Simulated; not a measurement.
# MgNH (triplet): B3LYP, wB97X-V, wB97M-V, B2PLYP over a scan of the angle Mg2–N1–H3, 6-31G

Aim: run MgNH (triplet) with these functionals over a scan of the angle Mg2–N1–H3, and hold them against the top wave-function level at the same points.

Computed with an electronic-structure code, Gaussian basis. Level: 6-31G, all electrons in the functionals, frozen cores in the correlation of double hybrids and RPA.

To be run: B3LYP, wB97X-V, wB97M-V, B2PLYP, at 70.5°; 84.9°; 107.3°; 124.9°; 141.7°; 156.8°; 180.0°.

23 further runs of the same task are left out: 14 for a known fault of the program, 5 that didn't finish, 4 set aside as unsound or not needed.

## Step 1: What is computed

The geometry derives from a PBE0/def2-TZVP stationary point (not a proven minimum). One angle is set to the value named; bond lengths are kept.

3 atoms, charge 0, spin multiplicity 3.

Atoms are counted from 1 here; the program's logs count them from 0.

Bond lengths: N1–Mg2 1.882 Å, N1–H3 1.011 Å. Angles: Mg2–N1–H3 180.0°.

No dispersion term is added; wB97X-V, wB97M-V hold VV10 nonlocal correlation. B3LYP takes the VWN-RPA correlation.

The geometry shown and the zero of energy belong to the point 180.0°. The yardstick, FCI, and other wave-function levels (R restricted, U unrestricted, valence and pair active spaces) come from earlier runs.

## Step 2: B3LYP, 70.5°

Contents of in.yaml:

```yaml
crystal:
  periodic: [false, false, false]
  atoms:
    - {symbol: N, position_ang: [-0.971043, 0.000000, 0.656350]}
    - {symbol: Mg, position_ang: [0.565632, 0.000000, -0.429664]}
    - {symbol: H, position_ang: [-0.145418, 0.000000, 1.239844]}
basis:
  gaussian: {orbitals: 6-31G}
magnetization: {spin_polarized: true, initial_magnetization: 2}
hamiltonian: {xc: {name: B3LYP}}
```

Started as:

```
> dft run in.yaml --threads 1 --pin off --events-out ev --progress --plain --max-ram 2393MiB
```

The program printed (excerpt; [...] marks lines left out):

```text
Functional definition: B3LYP
  name "B3LYP"
  cite "Stephens, Devlin, Chabalowski & Frisch, J. Phys. Chem. 98, 11623 (1994) doi:10.1021/j100096a001"
  cite "Becke, Phys. Rev. A 38, 3098 (1988) doi:10.1103/PhysRevA.38.3098"
  cite "Lee, Yang & Parr, Phys. Rev. B 37, 785 (1988) doi:10.1103/PhysRevB.37.785"
  cite "Vosko, Wilk & Nusair, Can. J. Phys. 58, 1200 (1980) doi:10.1139/p80-159"
[...]
297 factors; integrals over basis functions are off by at most 2.3e-4 eV
[...]
mean field -6946.73152327 eV, -255.2876748166 hartree, gradient 3.7e-5 eV, S^2 2.006189; 1 other end points of the search recorded, 0 dependent functions left out
reference -6946.73171862 eV, -255.2876819952 hartree; 11, 9 occupied and 13, 15 virtual orbitals, 297 factors
Total energy: -6946.73171862 eV, -255.2876819952 hartree
```

Run time: 0.84 s. Hardware: 1 thread of Intel Xeon at 2.60GHz, shared host.

From the report: ⟨S²⟩ of the determinant 2.006 (pure triplet: 2.00).

## Step 3: B3LYP, 84.9°

Contents of in.yaml:

```yaml
crystal:
  periodic: [false, false, false]
  atoms:
    - {symbol: N, position_ang: [-0.877374, 0.000000, 0.767573]}
    - {symbol: Mg, position_ang: [0.511070, 0.000000, -0.502474]}
    - {symbol: H, position_ang: [-0.131391, 0.000000, 1.449944]}
basis:
  gaussian: {orbitals: 6-31G}
magnetization: {spin_polarized: true, initial_magnetization: 2}
hamiltonian: {xc: {name: B3LYP}}
```

Same command.

The program printed (excerpt; [...] marks lines left out):

```text
Functional definition: B3LYP
  name "B3LYP"
  cite "Stephens, Devlin, Chabalowski & Frisch, J. Phys. Chem. 98, 11623 (1994) doi:10.1021/j100096a001"
  cite "Becke, Phys. Rev. A 38, 3098 (1988) doi:10.1103/PhysRevA.38.3098"
  cite "Lee, Yang & Parr, Phys. Rev. B 37, 785 (1988) doi:10.1103/PhysRevB.37.785"
  cite "Vosko, Wilk & Nusair, Can. J. Phys. 58, 1200 (1980) doi:10.1139/p80-159"
[...]
297 factors; integrals over basis functions are off by at most 2.5e-4 eV
[...]
mean field -6947.17077461 eV, -255.3038170054 hartree, gradient 1.8e-5 eV, S^2 2.006410; 1 other end points of the search recorded, 0 dependent functions left out
reference -6947.17097008 eV, -255.3038241890 hartree; 11, 9 occupied and 13, 15 virtual orbitals, 297 factors
Total energy: -6947.17097008 eV, -255.3038241890 hartree
```

Wall time 0.96 s (1 thread of Intel Xeon at 2.60GHz, shared host).

From the report: ⟨S²⟩ of the determinant 2.006 (pure triplet: 2.00).

## Step 4: B3LYP, 107.3°

Contents of in.yaml:

```yaml
crystal:
  periodic: [false, false, false]
  atoms:
    - {symbol: N, position_ang: [-0.704780, 0.000000, 0.915942]}
    - {symbol: Mg, position_ang: [0.410534, 0.000000, -0.599600]}
    - {symbol: H, position_ang: [-0.105544, 0.000000, 1.730213]}
basis:
  gaussian: {orbitals: 6-31G}
magnetization: {spin_polarized: true, initial_magnetization: 2}
hamiltonian: {xc: {name: B3LYP}}
```

Launched as before.

The program printed (excerpt; [...] marks lines left out):

```text
Functional definition: B3LYP
  name "B3LYP"
  cite "Stephens, Devlin, Chabalowski & Frisch, J. Phys. Chem. 98, 11623 (1994) doi:10.1021/j100096a001"
  cite "Becke, Phys. Rev. A 38, 3098 (1988) doi:10.1103/PhysRevA.38.3098"
  cite "Lee, Yang & Parr, Phys. Rev. B 37, 785 (1988) doi:10.1103/PhysRevB.37.785"
  cite "Vosko, Wilk & Nusair, Can. J. Phys. 58, 1200 (1980) doi:10.1139/p80-159"
[...]
297 factors; integrals over basis functions are off by at most 2.9e-4 eV
[...]
mean field -6947.53776276 eV, -255.3173035712 hartree, gradient 2.4e-5 eV, S^2 2.007470; 1 other end points of the search recorded, 0 dependent functions left out
reference -6947.53795050 eV, -255.3173104705 hartree; 11, 9 occupied and 13, 15 virtual orbitals, 297 factors
Total energy: -6947.53795050 eV, -255.3173104705 hartree
```

Wall time 1.4 s (1 thread of Intel Xeon at 2.60GHz, shared host).

From the report: ⟨S²⟩ of the determinant 2.007 (pure triplet: 2.00).

## Step 5: B3LYP, 124.9°

Contents of in.yaml:

```yaml
crystal:
  periodic: [false, false, false]
  atoms:
    - {symbol: N, position_ang: [-0.549971, 0.000000, 1.008282]}
    - {symbol: Mg, position_ang: [0.320358, 0.000000, -0.660048]}
    - {symbol: H, position_ang: [-0.082361, 0.000000, 1.904642]}
basis:
  gaussian: {orbitals: 6-31G}
magnetization: {spin_polarized: true, initial_magnetization: 2}
hamiltonian: {xc: {name: B3LYP}}
```

Same command.

The program printed (excerpt; [...] marks lines left out):

```text
Functional definition: B3LYP
  name "B3LYP"
  cite "Stephens, Devlin, Chabalowski & Frisch, J. Phys. Chem. 98, 11623 (1994) doi:10.1021/j100096a001"
  cite "Becke, Phys. Rev. A 38, 3098 (1988) doi:10.1103/PhysRevA.38.3098"
  cite "Lee, Yang & Parr, Phys. Rev. B 37, 785 (1988) doi:10.1103/PhysRevB.37.785"
  cite "Vosko, Wilk & Nusair, Can. J. Phys. 58, 1200 (1980) doi:10.1139/p80-159"
[...]
297 factors; integrals over basis functions are off by at most 3.0e-4 eV
[...]
mean field -6947.68007484 eV, -255.3225334435 hartree, gradient 2.3e-5 eV, S^2 2.007570; 1 other end points of the search recorded, 0 dependent functions left out
reference -6947.68026008 eV, -255.3225402513 hartree; 11, 9 occupied and 13, 15 virtual orbitals, 297 factors
Total energy: -6947.68026008 eV, -255.3225402513 hartree
```

Wall time 0.99 s (1 thread of Intel Xeon at 2.60GHz, shared host).

From the report: ⟨S²⟩ of the determinant 2.008 (pure triplet: 2.00).

## Step 6: B3LYP, 141.7°

Contents of in.yaml:

```yaml
crystal:
  periodic: [false, false, false]
  atoms:
    - {symbol: N, position_ang: [-0.316309, 0.000000, 0.274173]}
    - {symbol: Mg, position_ang: [0.300968, 0.000000, -1.503400]}
    - {symbol: H, position_ang: [0.015341, 0.000000, 1.229227]}
basis:
  gaussian: {orbitals: 6-31G}
magnetization: {spin_polarized: true, initial_magnetization: 2}
hamiltonian: {xc: {name: B3LYP}}
```

The command is unchanged.

The program printed (excerpt; [...] marks lines left out):

```text
Functional definition: B3LYP
  name "B3LYP"
  cite "Stephens, Devlin, Chabalowski & Frisch, J. Phys. Chem. 98, 11623 (1994) doi:10.1021/j100096a001"
  cite "Becke, Phys. Rev. A 38, 3098 (1988) doi:10.1103/PhysRevA.38.3098"
  cite "Lee, Yang & Parr, Phys. Rev. B 37, 785 (1988) doi:10.1103/PhysRevB.37.785"
  cite "Vosko, Wilk & Nusair, Can. J. Phys. 58, 1200 (1980) doi:10.1139/p80-159"
[...]
296 factors; integrals over basis functions are off by at most 3.1e-4 eV
[...]
mean field -6947.73947087 eV, -255.3247162075 hartree, gradient 7.4e-6 eV, S^2 2.006282; 1 other end points of the search recorded, 0 dependent functions left out
reference -6947.73965585 eV, -255.3247230052 hartree; 11, 9 occupied and 13, 15 virtual orbitals, 296 factors
Total energy: -6947.73965585 eV, -255.3247230052 hartree
```

Run time: 1.1 s. Hardware: 1 thread of Intel Xeon at 2.60GHz, shared host.

From the report: ⟨S²⟩ of the determinant 2.006 (pure triplet: 2.00).

## Step 7: B3LYP, 156.8°

Contents of in.yaml:

```yaml
crystal:
  periodic: [false, false, false]
  atoms:
    - {symbol: N, position_ang: [-0.193886, 0.000000, 0.284305]}
    - {symbol: Mg, position_ang: [0.184482, 0.000000, -1.558961]}
    - {symbol: H, position_ang: [0.009404, 0.000000, 1.274656]}
basis:
  gaussian: {orbitals: 6-31G}
magnetization: {spin_polarized: true, initial_magnetization: 2}
hamiltonian: {xc: {name: B3LYP}}
```

The command is unchanged.

The program printed (excerpt; [...] marks lines left out):

```text
Functional definition: B3LYP
  name "B3LYP"
  cite "Stephens, Devlin, Chabalowski & Frisch, J. Phys. Chem. 98, 11623 (1994) doi:10.1021/j100096a001"
  cite "Becke, Phys. Rev. A 38, 3098 (1988) doi:10.1103/PhysRevA.38.3098"
  cite "Lee, Yang & Parr, Phys. Rev. B 37, 785 (1988) doi:10.1103/PhysRevB.37.785"
  cite "Vosko, Wilk & Nusair, Can. J. Phys. 58, 1200 (1980) doi:10.1139/p80-159"
[...]
296 factors; integrals over basis functions are off by at most 3.0e-4 eV
[...]
mean field -6947.75367453 eV, -255.3252381825 hartree, gradient 4.1e-6 eV, S^2 2.004411; 1 other end points of the search recorded, 0 dependent functions left out
reference -6947.75385940 eV, -255.3252449762 hartree; 11, 9 occupied and 13, 15 virtual orbitals, 296 factors
Total energy: -6947.75385940 eV, -255.3252449762 hartree
```

Run time: 1.2 s. Hardware: 1 thread of Intel Xeon at 2.60GHz, shared host.

From the report: ⟨S²⟩ of the determinant 2.004 (pure triplet: 2.00).

## Step 8: B3LYP, 180.0°

Contents of in.yaml:

```yaml
crystal:
  periodic: [false, false, false]
  atoms:
    - {symbol: N, position_ang: [0.000000, 0.000000, 0.290233]}
    - {symbol: Mg, position_ang: [0.000000, 0.000000, -1.591467]}
    - {symbol: H, position_ang: [0.000000, 0.000000, 1.301233]}
basis:
  gaussian: {orbitals: 6-31G}
magnetization: {spin_polarized: true, initial_magnetization: 2}
hamiltonian: {xc: {name: B3LYP}}
```

Launched as before.

The program printed (excerpt; [...] marks lines left out):

```text
Functional definition: B3LYP
  name "B3LYP"
  cite "Stephens, Devlin, Chabalowski & Frisch, J. Phys. Chem. 98, 11623 (1994) doi:10.1021/j100096a001"
  cite "Becke, Phys. Rev. A 38, 3098 (1988) doi:10.1103/PhysRevA.38.3098"
  cite "Lee, Yang & Parr, Phys. Rev. B 37, 785 (1988) doi:10.1103/PhysRevB.37.785"
  cite "Vosko, Wilk & Nusair, Can. J. Phys. 58, 1200 (1980) doi:10.1139/p80-159"
[...]
296 factors; integrals over basis functions are off by at most 2.7e-4 eV
[...]
mean field -6947.75257446 eV, -255.3251977556 hartree, gradient 4.9e-5 eV, S^2 2.002760; 1 other end points of the search recorded, 0 dependent functions left out
reference -6947.75275688 eV, -255.3252044594 hartree; 11, 9 occupied and 13, 15 virtual orbitals, 296 factors
Total energy: -6947.75275688 eV, -255.3252044594 hartree
```

It took 0.87 s on 1 thread of Intel Xeon at 2.60GHz, shared host.

From the report: ⟨S²⟩ of the determinant 2.003 (pure triplet: 2.00).

## Step 9: wB97X-V, 70.5°

Contents of in.yaml:

```yaml
crystal:
  periodic: [false, false, false]
  atoms:
    - {symbol: N, position_ang: [-0.971043, 0.000000, 0.656350]}
    - {symbol: Mg, position_ang: [0.565632, 0.000000, -0.429664]}
    - {symbol: H, position_ang: [-0.145418, 0.000000, 1.239844]}
basis:
  gaussian: {orbitals: 6-31G}
magnetization: {spin_polarized: true, initial_magnetization: 2}
hamiltonian: {xc: {name: wB97X-V}}
```

The command is unchanged.

The program printed (excerpt; [...] marks lines left out):

```text
Functional definition: wB97X-V
  name "wB97X-V"
  cite "Mardirossian & Head-Gordon, Phys. Chem. Chem. Phys. 16, 9904 (2014) doi:10.1039/C3CP54374A"
  cite "Becke, J. Chem. Phys. 107, 8554 (1997) doi:10.1063/1.475007"
  cite "Vydrov & Van Voorhis, J. Chem. Phys. 133, 244103 (2010) doi:10.1063/1.3521275"
[...]
      + integral(e_c_pw_opposite_spin*poly(b97_u_opposite, cos0, cos1)) + vv10(b, c)
297 factors; integrals over basis functions are off by at most 2.3e-4 eV
116 factors; integrals over basis functions are off by at most 5.3e-5 eV
[...]
mean field -6944.36392029 eV, -255.2006670118 hartree, gradient 1.3e-5 eV, S^2 2.008698; 1 other end points of the search recorded, 0 dependent functions left out
reference -6944.36392014 eV, -255.2006670064 hartree; 11, 9 occupied and 13, 15 virtual orbitals, 297 factors
Total energy: -6944.36392014 eV, -255.2006670064 hartree
```

Run time: 4.5 s. Hardware: 1 thread of Intel Xeon at 2.60GHz, shared host.

From the report: ⟨S²⟩ of the determinant 2.009 (pure triplet: 2.00).

## Step 10: wB97X-V, 84.9°

Contents of in.yaml:

```yaml
crystal:
  periodic: [false, false, false]
  atoms:
    - {symbol: N, position_ang: [-0.877374, 0.000000, 0.767573]}
    - {symbol: Mg, position_ang: [0.511070, 0.000000, -0.502474]}
    - {symbol: H, position_ang: [-0.131391, 0.000000, 1.449944]}
basis:
  gaussian: {orbitals: 6-31G}
magnetization: {spin_polarized: true, initial_magnetization: 2}
hamiltonian: {xc: {name: wB97X-V}}
```

Launched as before.

The program printed (excerpt; [...] marks lines left out):

```text
Functional definition: wB97X-V
  name "wB97X-V"
  cite "Mardirossian & Head-Gordon, Phys. Chem. Chem. Phys. 16, 9904 (2014) doi:10.1039/C3CP54374A"
  cite "Becke, J. Chem. Phys. 107, 8554 (1997) doi:10.1063/1.475007"
  cite "Vydrov & Van Voorhis, J. Chem. Phys. 133, 244103 (2010) doi:10.1063/1.3521275"
[...]
      + integral(e_c_pw_opposite_spin*poly(b97_u_opposite, cos0, cos1)) + vv10(b, c)
297 factors; integrals over basis functions are off by at most 2.5e-4 eV
116 factors; integrals over basis functions are off by at most 5.2e-5 eV
[...]
mean field -6944.81676884 eV, -255.2173088890 hartree, gradient 2.1e-5 eV, S^2 2.008789; 1 other end points of the search recorded, 0 dependent functions left out
reference -6944.81676911 eV, -255.2173088991 hartree; 11, 9 occupied and 13, 15 virtual orbitals, 297 factors
Total energy: -6944.81676911 eV, -255.2173088991 hartree
```

It took 4.3 s on 1 thread of Intel Xeon at 2.60GHz, shared host.

From the report: ⟨S²⟩ of the determinant 2.009 (pure triplet: 2.00).

## Step 11: wB97X-V, 107.3°

Contents of in.yaml:

```yaml
crystal:
  periodic: [false, false, false]
  atoms:
    - {symbol: N, position_ang: [-0.704780, 0.000000, 0.915942]}
    - {symbol: Mg, position_ang: [0.410534, 0.000000, -0.599600]}
    - {symbol: H, position_ang: [-0.105544, 0.000000, 1.730213]}
basis:
  gaussian: {orbitals: 6-31G}
magnetization: {spin_polarized: true, initial_magnetization: 2}
hamiltonian: {xc: {name: wB97X-V}}
```

Launched as before.

The program printed (excerpt; [...] marks lines left out):

```text
Functional definition: wB97X-V
  name "wB97X-V"
  cite "Mardirossian & Head-Gordon, Phys. Chem. Chem. Phys. 16, 9904 (2014) doi:10.1039/C3CP54374A"
  cite "Becke, J. Chem. Phys. 107, 8554 (1997) doi:10.1063/1.475007"
  cite "Vydrov & Van Voorhis, J. Chem. Phys. 133, 244103 (2010) doi:10.1063/1.3521275"
[...]
      + integral(e_c_pw_opposite_spin*poly(b97_u_opposite, cos0, cos1)) + vv10(b, c)
297 factors; integrals over basis functions are off by at most 2.9e-4 eV
116 factors; integrals over basis functions are off by at most 5.2e-5 eV
[...]
mean field -6945.21168396 eV, -255.2318217521 hartree, gradient 3.0e-5 eV, S^2 2.008686; 1 other end points of the search recorded, 0 dependent functions left out
reference -6945.21168415 eV, -255.2318217591 hartree; 11, 9 occupied and 13, 15 virtual orbitals, 297 factors
Total energy: -6945.21168415 eV, -255.2318217591 hartree
```

It took 8 s on 1 thread of Intel Xeon at 2.60GHz, shared host.

From the report: ⟨S²⟩ of the determinant 2.009 (pure triplet: 2.00).

## Step 12: wB97X-V, 124.9°

Contents of in.yaml:

```yaml
crystal:
  periodic: [false, false, false]
  atoms:
    - {symbol: N, position_ang: [-0.549971, 0.000000, 1.008282]}
    - {symbol: Mg, position_ang: [0.320358, 0.000000, -0.660048]}
    - {symbol: H, position_ang: [-0.082361, 0.000000, 1.904642]}
basis:
  gaussian: {orbitals: 6-31G}
magnetization: {spin_polarized: true, initial_magnetization: 2}
hamiltonian: {xc: {name: wB97X-V}}
```

Launched as before.

The program printed (excerpt; [...] marks lines left out):

```text
Functional definition: wB97X-V
  name "wB97X-V"
  cite "Mardirossian & Head-Gordon, Phys. Chem. Chem. Phys. 16, 9904 (2014) doi:10.1039/C3CP54374A"
  cite "Becke, J. Chem. Phys. 107, 8554 (1997) doi:10.1063/1.475007"
  cite "Vydrov & Van Voorhis, J. Chem. Phys. 133, 244103 (2010) doi:10.1063/1.3521275"
[...]
      + integral(e_c_pw_opposite_spin*poly(b97_u_opposite, cos0, cos1)) + vv10(b, c)
297 factors; integrals over basis functions are off by at most 3.0e-4 eV
116 factors; integrals over basis functions are off by at most 5.3e-5 eV
[...]
mean field -6945.38305604 eV, -255.2381195597 hartree, gradient 1.9e-5 eV, S^2 2.007576; 1 other end points of the search recorded, 0 dependent functions left out
reference -6945.38305598 eV, -255.2381195576 hartree; 11, 9 occupied and 13, 15 virtual orbitals, 297 factors
Total energy: -6945.38305598 eV, -255.2381195576 hartree
```

Wall time 4.7 s (1 thread of Intel Xeon at 2.60GHz, shared host).

From the report: ⟨S²⟩ of the determinant 2.008 (pure triplet: 2.00).

## Step 13: wB97X-V, 141.7°

Contents of in.yaml:

```yaml
crystal:
  periodic: [false, false, false]
  atoms:
    - {symbol: N, position_ang: [-0.316309, 0.000000, 0.274173]}
    - {symbol: Mg, position_ang: [0.300968, 0.000000, -1.503400]}
    - {symbol: H, position_ang: [0.015341, 0.000000, 1.229227]}
basis:
  gaussian: {orbitals: 6-31G}
magnetization: {spin_polarized: true, initial_magnetization: 2}
hamiltonian: {xc: {name: wB97X-V}}
```

Same command.

The program printed (excerpt; [...] marks lines left out):

```text
Functional definition: wB97X-V
  name "wB97X-V"
  cite "Mardirossian & Head-Gordon, Phys. Chem. Chem. Phys. 16, 9904 (2014) doi:10.1039/C3CP54374A"
  cite "Becke, J. Chem. Phys. 107, 8554 (1997) doi:10.1063/1.475007"
  cite "Vydrov & Van Voorhis, J. Chem. Phys. 133, 244103 (2010) doi:10.1063/1.3521275"
[...]
      + integral(e_c_pw_opposite_spin*poly(b97_u_opposite, cos0, cos1)) + vv10(b, c)
296 factors; integrals over basis functions are off by at most 3.1e-4 eV
116 factors; integrals over basis functions are off by at most 5.3e-5 eV
[...]
mean field -6945.47328116 eV, -255.2414352719 hartree, gradient 4.6e-6 eV, S^2 2.005702; 1 other end points of the search recorded, 0 dependent functions left out
reference -6945.47328102 eV, -255.2414352667 hartree; 11, 9 occupied and 13, 15 virtual orbitals, 296 factors
Total energy: -6945.47328102 eV, -255.2414352667 hartree
```

Wall time 4.8 s (1 thread of Intel Xeon at 2.60GHz, shared host).

From the report: ⟨S²⟩ of the determinant 2.006 (pure triplet: 2.00).

## Step 14: wB97X-V, 156.8°

Contents of in.yaml:

```yaml
crystal:
  periodic: [false, false, false]
  atoms:
    - {symbol: N, position_ang: [-0.193886, 0.000000, 0.284305]}
    - {symbol: Mg, position_ang: [0.184482, 0.000000, -1.558961]}
    - {symbol: H, position_ang: [0.009404, 0.000000, 1.274656]}
basis:
  gaussian: {orbitals: 6-31G}
magnetization: {spin_polarized: true, initial_magnetization: 2}
hamiltonian: {xc: {name: wB97X-V}}
```

Launched as before.

The program printed (excerpt; [...] marks lines left out):

```text
Functional definition: wB97X-V
  name "wB97X-V"
  cite "Mardirossian & Head-Gordon, Phys. Chem. Chem. Phys. 16, 9904 (2014) doi:10.1039/C3CP54374A"
  cite "Becke, J. Chem. Phys. 107, 8554 (1997) doi:10.1063/1.475007"
  cite "Vydrov & Van Voorhis, J. Chem. Phys. 133, 244103 (2010) doi:10.1063/1.3521275"
[...]
      + integral(e_c_pw_opposite_spin*poly(b97_u_opposite, cos0, cos1)) + vv10(b, c)
296 factors; integrals over basis functions are off by at most 3.0e-4 eV
116 factors; integrals over basis functions are off by at most 5.1e-5 eV
[...]
mean field -6945.51317492 eV, -255.2429013404 hartree, gradient 5.4e-6 eV, S^2 2.004074; 1 other end points of the search recorded, 0 dependent functions left out
reference -6945.51317472 eV, -255.2429013331 hartree; 11, 9 occupied and 13, 15 virtual orbitals, 296 factors
Total energy: -6945.51317472 eV, -255.2429013331 hartree
```

Run time: 6 s. Hardware: 1 thread of Intel Xeon at 2.60GHz, shared host.

From the report: ⟨S²⟩ of the determinant 2.004 (pure triplet: 2.00).

## Step 15: wB97X-V, 180.0°

Contents of in.yaml:

```yaml
crystal:
  periodic: [false, false, false]
  atoms:
    - {symbol: N, position_ang: [0.000000, 0.000000, 0.290233]}
    - {symbol: Mg, position_ang: [0.000000, 0.000000, -1.591467]}
    - {symbol: H, position_ang: [0.000000, 0.000000, 1.301233]}
basis:
  gaussian: {orbitals: 6-31G}
magnetization: {spin_polarized: true, initial_magnetization: 2}
hamiltonian: {xc: {name: wB97X-V}}
```

The command is unchanged.

The program printed (excerpt; [...] marks lines left out):

```text
Functional definition: wB97X-V
  name "wB97X-V"
  cite "Mardirossian & Head-Gordon, Phys. Chem. Chem. Phys. 16, 9904 (2014) doi:10.1039/C3CP54374A"
  cite "Becke, J. Chem. Phys. 107, 8554 (1997) doi:10.1063/1.475007"
  cite "Vydrov & Van Voorhis, J. Chem. Phys. 133, 244103 (2010) doi:10.1063/1.3521275"
[...]
      + integral(e_c_pw_opposite_spin*poly(b97_u_opposite, cos0, cos1)) + vv10(b, c)
296 factors; integrals over basis functions are off by at most 2.7e-4 eV
116 factors; integrals over basis functions are off by at most 4.9e-5 eV
[...]
mean field -6945.53132462 eV, -255.2435683296 hartree, gradient 3.1e-5 eV, S^2 2.002953; 0 other end points of the search recorded, 0 dependent functions left out
reference -6945.53132441 eV, -255.2435683218 hartree; 11, 9 occupied and 13, 15 virtual orbitals, 296 factors
Total energy: -6945.53132441 eV, -255.2435683218 hartree
```

Run time: 3.5 s. Hardware: 1 thread of Intel Xeon at 2.60GHz, shared host.

From the report: ⟨S²⟩ of the determinant 2.003 (pure triplet: 2.00).

(Continued in part 2 of 3.)
